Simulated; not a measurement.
# BSiH3 (triplet): the correlation ladder at distance B1–H4 along a hydrogen transfer = 1.983 Å, cc-pVTZ, part 2 of 2

Gaussian basis; cc-pVTZ, core rule «outside noble gas», up to 6 orbitals frozen. Earlier steps stand in the parts before.

**7. CCSDT(Q) on ROHF**

in.yaml reads:

```yaml
crystal:
  periodic: [false, false, false]
  atoms:
    - {symbol: B, position_ang: [-2.312303, 0.000000, 0.000000]}
    - {symbol: H, position_ang: [-2.909036, 1.033571, 0.000000]}
    - {symbol: H, position_ang: [-2.909036, -1.033571, 0.000000]}
    - {symbol: H, position_ang: [-0.329303, 0.000000, 0.000000]}
    - {symbol: Si, position_ang: [1.110697, 0.000000, 0.000000]}
basis:
  gaussian: {orbitals: cc-pVTZ}
magnetization: {spin_polarized: false, initial_magnetization: 2}
correlation: {method: ccsdt_q, electrons: outside_noble_gas}
```

Command:

```console
$ dft run in.yaml --threads 2 --pin off --events-out ev --progress --plain --max-ram 24576MiB --backend cuda --devices 0, --max-vram 18GiB
```

The program printed, shortened:

```text
Functional definition: HF
  name "HF"
  cite "Fock, Z. Phys. 61, 126 (1930) doi:10.1007/BF01340294"
  parent pbe
[...]
1279 factors; integrals over basis functions are off by at most 2.4e-7 eV
[...]
mean field -8576.19166997 eV, -315.1692307198 hartree, gradient 3.5e-6 eV, S^2 2.000000; 19 other end points of the search recorded, 0 dependent functions left out
[...]
determinant -8576.19166997 eV, -315.1692307198 hartree, with singles and doubles -8582.37549324 eV, -315.3964820335 hartree
determinant -8576.15819029 eV, -315.1680003645 hartree, with singles and doubles -8582.34035070 eV, -315.3951905690 hartree
determinant -8575.42312327 eV, -315.1409871496 hartree, with singles and doubles -8581.83216641 eV, -315.3765151407 hartree
determinant -8575.34241474 eV, -315.1380211658 hartree, with singles and doubles -8581.66891548 eV, -315.3705157799 hartree
[...]
determinant -8576.15819029 eV, -315.1680003645 hartree, with singles and doubles -8582.18929532 eV, -315.3896393863 hartree
determinant -8575.42312327 eV, -315.1409871496 hartree, with singles and doubles -8581.70798221 eV, -315.3719514558 hartree
determinant -8575.25571105 eV, -315.1348348638 hartree, with singles and doubles -8581.76127791 eV, -315.3739100364 hartree
[...]
6 core orbitals not correlated: weight in the atoms' cores, before any rotation towards them, 1.000 or more for the frozen orbitals, at most 0.000 for the correlated occupied ones
reference -8576.19166997 eV, -315.1692307198 hartree; 6, 4 occupied and 94, 96 virtual orbitals, 1279 factors
second order -4.79498933 eV of doubles, -0.10728286 eV of singles
cycle   1  -5.68694819 eV  change   -7.8e-1 eV  update   8.3e-2
[...]
cycle  18  -6.24693018 eV  change    1.2e-6 eV  update   9.2e-7
perturbative correction -0.00543373 eV, -0.0001996860 hartree
Total energy: -8582.44403388 eV, -315.3990008556 hartree
```

Wall time 34 s (1 × H100 (card shared with other runs) with 2 threads of AMD EPYC 7R13, shared host); peak host memory 0.98 GiB.

From the report: correlation -6.2524 eV; T1 0.026; largest double amplitude 0.08.

**8. CCSDT(Q) on UHF**

Changes to in.yaml since step 7:

```diff
@@ -10,3 +10,3 @@
   gaussian: {orbitals: cc-pVTZ}
-magnetization: {spin_polarized: false, initial_magnetization: 2}
+magnetization: {spin_polarized: true, initial_magnetization: 2}
 correlation: {method: ccsdt_q, electrons: outside_noble_gas}
```

Launched as before.

The program printed, shortened:

```text
Functional definition: HF
  name "HF"
  cite "Fock, Z. Phys. 61, 126 (1930) doi:10.1007/BF01340294"
  parent pbe
[...]
1279 factors; integrals over basis functions are off by at most 2.4e-7 eV
[...]
mean field -8576.39550852 eV, -315.1767216485 hartree, gradient 1.2e-6 eV, S^2 2.174724; 29 other end points of the search recorded, 0 dependent functions left out
determinant -8576.39550852 eV, -315.1767216485 hartree, with singles and doubles -8582.33865302 eV, -315.3951281805 hartree
determinant -8576.34816572 eV, -315.1749818327 hartree, with singles and doubles -8582.33721936 eV, -315.3950754944 hartree
determinant -8575.97932980 eV, -315.1614273627 hartree, with singles and doubles -8581.77392335 eV, -315.3743747479 hartree
determinant -8575.67770916 eV, -315.1503430086 hartree, with singles and doubles -8581.81472985 eV, -315.3758743592 hartree
[...]
determinant -8575.41362520 eV, -315.1406381021 hartree, with singles and doubles -8581.75790766 eV, -315.3737861819 hartree
determinant -8576.38014873 eV, -315.1761571866 hartree, with singles and doubles -8582.37031881 eV, -315.3962918768 hartree
determinant -8576.38014873 eV, -315.1761571866 hartree, with singles and doubles -8582.23173608 eV, -315.3911990555 hartree
6 core orbitals not correlated: weight in the atoms' cores, before any rotation towards them, 1.000 or more for the frozen orbitals, at most 0.000 for the correlated occupied ones
reference -8576.38014873 eV, -315.1761571866 hartree; 6, 4 occupied and 94, 96 virtual orbitals, 1279 factors
second order -4.69723529 eV of doubles, -0.00000000 eV of singles
cycle   1  -5.48379007 eV  change   -7.9e-1 eV  update   8.3e-2
[...]
cycle  19  -6.05962591 eV  change   -6.6e-8 eV  update   5.2e-7
perturbative correction -0.00545629 eV, -0.0002005149 hartree
Total energy: -8582.44523093 eV, -315.3990448464 hartree
```

Wall time 81 s (1 × H100 (card shared with other runs) with 2 threads of AMD EPYC 7R13, shared host); peak host memory 0.94 GiB.

From the report: ⟨S²⟩ of the determinant 2.025 (pure triplet: 2.00); correlation -6.0651 eV; T1 0.020; largest double amplitude 0.08.

**9. CASSCF and NEVPT2, 4 electrons in 4 orbitals**

Changes to in.yaml since step 8:

```diff
@@ -10,3 +10,3 @@
   gaussian: {orbitals: cc-pVTZ}
-magnetization: {spin_polarized: true, initial_magnetization: 2}
-correlation: {method: ccsdt_q, electrons: outside_noble_gas}
+magnetization: {spin_polarized: false, initial_magnetization: 2}
+correlation: {method: sc_nevpt2, electrons: outside_noble_gas, active_space: {window: {electrons: 4, orbitals: 4}}}
```

Same command.

The program printed, shortened:

```text
Functional definition: HF
  name "HF"
  cite "Fock, Z. Phys. 61, 126 (1930) doi:10.1007/BF01340294"
  parent pbe
[...]
611 factors; integrals over basis functions are off by at most 1.9e-3 eV
[...]
mean field -8576.19166028 eV, -315.1692303639 hartree, gradient 5.9e-6 eV, S^2 2.000000; 19 other end points of the search recorded, 0 dependent functions left out
reference -8576.19166028 eV, -315.1692303639 hartree; 12, 10 occupied and 94, 96 virtual orbitals, 611 factors
state -8576.69499376 eV, -315.1877275282 hartree
state -8576.69499376 eV, -315.1877275282 hartree; corrected -8581.17301454 eV, -315.3522917565 hartree
state -8576.58080134 eV, -315.1835310341 hartree
state -8576.58080134 eV, -315.1835310341 hartree; corrected -8581.04116270 eV, -315.3474462906 hartree
state -8576.69499376 eV, -315.1877275282 hartree; corrected -8581.17301454 eV, -315.3522917565 hartree
[...]
Total energy: -8581.17301454 eV, -315.3522917565 hartree
```

Wall time 29 s (1 × H100 (card shared with other runs) with 2 threads of AMD EPYC 7R13, shared host); peak host memory 0.78 GiB.

From the report: 8 determinants; active occupations 1.93, 1.00, 1.00, 0.07.

**10. CASSCF and NEVPT2, 10 electrons in 11 orbitals**

Changes to in.yaml since step 9:

```diff
@@ -11,2 +11,2 @@
 magnetization: {spin_polarized: false, initial_magnetization: 2}
-correlation: {method: sc_nevpt2, electrons: outside_noble_gas, active_space: {window: {electrons: 4, orbitals: 4}}}
+correlation: {method: sc_nevpt2, electrons: outside_noble_gas, active_space: {window: {electrons: 10, orbitals: 11}, shells: [{species: B, l: s, shell: 2}, {species: B, l: p, shell: 2}, {species: H, l: s, shell: 1}, {species: Si, l: s, shell: 3}, {species: Si, l: p, shell: 3}]}}
```

The command is unchanged.

The program printed, shortened:

```text
Functional definition: HF
  name "HF"
  cite "Fock, Z. Phys. 61, 126 (1930) doi:10.1007/BF01340294"
  parent pbe
[...]
1279 factors; integrals over basis functions are off by at most 2.4e-7 eV
[...]
mean field -8576.19166997 eV, -315.1692307198 hartree, gradient 3.5e-6 eV, S^2 2.000000; 19 other end points of the search recorded, 0 dependent functions left out
reference -8576.19166997 eV, -315.1692307198 hartree; 12, 10 occupied and 94, 96 virtual orbitals, 1279 factors
state -8578.10724372 eV, -315.2396267567 hartree
state -8578.10724372 eV, -315.2396267567 hartree; corrected -8581.26597871 eV, -315.3557081264 hartree
Total energy: -8581.26597871 eV, -315.3557081264 hartree
Checks for a lower state left out: starts, orbital_swaps
```

Wall time 65 s (1 × H100 (card shared with other runs) with 2 threads of AMD EPYC 7R13, shared host); peak host memory 0.8 GiB.

From the report: 52,944 determinants; active occupations 1.98, 1.98, 1.98, 1.92, 1.00, 1.00, 0.07, 0.02, 0.02, 0.02, 0.01.

**11. How many determinants matter**

Natural occupations of the CASSCF valence state about the gap (report; correlated orbitals 1 to 10): 1.981, 1.978, 1.976, 1.925, 1.000, 0.996, 0.071, 0.025, 0.018, 0.017. The count of effectively unpaired electrons, Σ n²(2 − n)², is 2.05; a single determinant of this spin has 2.

**12. All levels against the top one**

The yardstick is UCCSDT(Q), where the cluster series has nearly closed. Rows without a time come out of other runs: HF, MP2 and CCSD of CCSD(T), CCSDT of CCSDT(Q), CASSCF and MRCISD of the multireference runs. The times of RCCSD(T), UCCSD(T) include forces.

Differences are taken before rounding.

| method | energy from the lowest RHF (meV) | from UCCSDT(Q) (meV) | time |
| --- | --- | --- | --- |
| RHF | 0.0 | +6253.6 |  |
| UHF | -203.6 | +6050.0 | 12 s |
| RMP2 | -4902.3 | +1351.3 |  |
| UMP2 | -4885.7 | +1367.9 |  |
| CISD | -5553.0 | +700.6 | 27 s |
| RCCSD | -6033.7 | +219.8 |  |
| UCCSD | -6040.1 | +213.5 |  |
| RCCSD(T) | -6208.8 | +44.8 | 41 s (GPU) |
| UCCSD(T) | -6208.8 | +44.7 | 33 s (GPU) |
| BCCD(T) | -6208.6 | +44.9 | 34 s (GPU) |
| RCCSDT | -6246.9 | +6.6 |  |
| UCCSDT | -6248.1 | +5.5 |  |
| RCCSDT(Q) | -6252.4 | +1.2 | 34 s (GPU) |
| UCCSDT(Q) | -6253.6 | 0 | 81 s (GPU) |
| CASSCF pair | -503.3 | +5750.2 |  |
| NEVPT2 pair | -4981.4 | +1272.2 | 29 s (GPU) |
| CASSCF valence | -1915.6 | +4338.0 |  |
| NEVPT2 valence | -5074.3 | +1179.3 | 65 s (GPU) |

Some runs used a GPU and others CPU threads alone; cost is compared among the GPU runs only.

Among the levels timed on like hardware and quicker than the yardstick, those that no quicker one beats, quickest first: NEVPT2 pair (29 s, +1272.2 meV); UCCSD(T) (33 s, +44.7 meV); RCCSDT(Q) (34 s, +1.2 meV).

**13. Outcome**

The summary covers parts 1 to 2.

```
                         quantity                      value
   UCCSDT(Q) below the RHF energy                 -6.2536 eV
              RMP2 from UCCSDT(Q)                +1351.3 meV
              UMP2 from UCCSDT(Q)                +1367.9 meV
             RCCSD from UCCSDT(Q)                 +219.8 meV
          RCCSD(T) from UCCSDT(Q)                  +44.8 meV
          UCCSD(T) from UCCSDT(Q)                  +44.7 meV
         RCCSDT(Q) from UCCSDT(Q)                   +1.2 meV
       NEVPT2 pair from UCCSDT(Q)                +1272.2 meV
    NEVPT2 valence from UCCSDT(Q)                +1179.3 meV
levels within 1 kcal/mol (43 meV)  RCCSDT, UCCSDT, RCCSDT(Q)
                    T1 diagnostic                      0.025
   effectively unpaired electrons                       2.05
```

RCCSD(T) misses by +44.8 meV, 0.7 % of the correlation energy. One determinant dominates. Of the multireference levels listed NEVPT2 valence comes nearest in total energy (+1179.3 meV), which doesn't show that its space is the better one. Coupled cluster took another determinant than the lowest Hartree-Fock one. These misses are within one basis, not against nature; the frozen cores of restricted and unrestricted runs differ, which can shift their rows.

RCCSDT(Q) reaches 1.2 meV from the reference in 34 s, where UCCSDT(Q) took 81 s; the quickest level in the cost chart, NEVPT2 pair, takes 29 s and misses by 1272.2 meV.
